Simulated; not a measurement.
With the unnamed program at the r²SCAN level (PAW), Cr in the bcc (W type) structure (Im-3m) relaxes to a = 2.962 Å.

Electronic character: metallic (no gap). The magnetic state found is antiferromagnetic.

Measured, for comparison: a (Å) 2.877 [static lattice; 0 K; as given in H. Levämäki, M. P. J. Punkkinen, K. Kokko et al., Physical Review B (2014), arXiv:1402.3671] against 2.962. The calculation is for a static lattice.

The cell was relaxed with r²SCAN under the symmetry of its start, as lowered by the spin order. The final state is antiferromagnetic, chosen from 4 collinear starts compared on coarse meshes (ties went to the first, and starts can fall back to one state), not a proven ground state. Textbook magnetic order: a spin-density-wave antiferromagnet. Other orbital occupations within this spin state were not tried.

Potentials: the earlier of the program's two PAW sets. The files were generated under PBE; for other functionals the program regenerates the frozen cores, and for LDA and PBEsol the local potential too.
